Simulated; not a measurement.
**Question.** Sr (fcc (Cu type), Fm-3m) is relaxed with DFT-PBE+D3(BJ) with PAW potentials. What lattice parameters of the conventional cell result?

**Answer.** a = 5.929 Å.

Measured, for comparison: a (Å) 6.045 [static lattice; 0 K; as given in Gábor I. Csonka, John P. Perdew, Adrienn Ruzsinszky et al., Physical Review B (2009), arXiv:0903.4037] against 5.929. The calculation is for a static lattice.

The cell was relaxed with PBE+D3(BJ) under the symmetry of its start. The pairwise dispersion correction was not fitted to metals.

Potentials: the earlier of the program's two PAW sets.
